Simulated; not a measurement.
# Computed properties of Li$_{2}$O

Li$_{2}$O:
```yaml
crystal:
  lattice:
    - [0.00000, 2.28993, 2.28993]
    - [2.28993, 0.00000, 2.28993]
    - [2.28993, 2.28993, 0.00000]
  atoms:
    - { symbol: O, position: [0.00000, 0.00000, 0.00000] }
    - { symbol: Li, position: [0.25000, 0.25000, 0.25000] }
    - { symbol: Li, position: [0.75000, 0.75000, 0.75000] }
```

Space group Fm-3m (No. 225), anti-fluorite; conventional cell a = b = c = 4.5799 Å, α = β = γ = 90.00°.

Method: PBEsol (plane waves, PAW). Geometry: relaxed at this level of theory. Other levels are named where they apply.

### Cell and energy

* **Volume per atom**: 8.01 Å³
* **Density**: 2.07 g/cm³
* **Formation energy from the elements (no fitted shifts)**: -1.84 eV/atom

### Electronic structure

- Band gap: 4.88 eV (indirect)
- Valence-band maximum: at Γ
- Conduction-band minimum: at X (3 equivalent valleys)
- Smallest direct gap on the standard path: 5.34 eV
- Electron effective mass: 0.43, 0.43, 0.82 mₑ (principal values)
- Weight of the conduction-edge state by species (Voronoi cells): Li 82 %, O 18 %
- Hole effective mass, band 1 of 3 at the edge: 1.7 along [100], 14 along [110], 4.2 along [111] (mₑ)
- Hole effective mass, band 2 of 3 at the edge: 1.7 along [100], 1.7 along [110], 4.2 along [111] (mₑ)
- Hole effective mass, band 3 of 3 at the edge: 0.91 along [100], 0.62 along [110], 0.56 along [111] (mₑ)
- Weight of the valence-edge state by species (Voronoi cells): O 89 %, Li 11 %
- HSE06 gap on the PBEsol cell: 6.64 eV

### Mechanics

Bulk modulus (Birch–Murnaghan fit): 82.9 GPa
Pressure derivative B′: 3.9

Measured values beside these (the calculation is for a static lattice, so differences also hold thermal and zero-point effects unless the basis says static lattice):

| quantity | measured | PBEsol | basis and source |
|---|---|---|---|
| gap (eV) | 8.00 | 4.88; HSE06 6.64 | temperature not stated; as given in arXiv:1807.05623 |
| a (Å) | 4.573 | 4.580 | 0 K or low temperature; a(T) extrapolated to 0 K; zero-point expansion not removed; as given in Alok Shukla, Michael Dolg, Peter Fulde et al., The Journal of Chemical Physics (1998), arXiv:cond-mat/9803380 |
| B₀ (GPa) | 89.0 | 82.9 | 0 K or low temperature; extrapolated to 0 K; zero-point effect not removed; as given in Alok Shukla, Michael Dolg, Peter Fulde et al., The Journal of Chemical Physics (1998), arXiv:cond-mat/9803380 |

Symmetry was held in the PBEsol relaxation. The references are the lowest solids computed at this level, not always the standard phases (solids in place of the gases).

Potentials: the later of the program's two PAW sets.
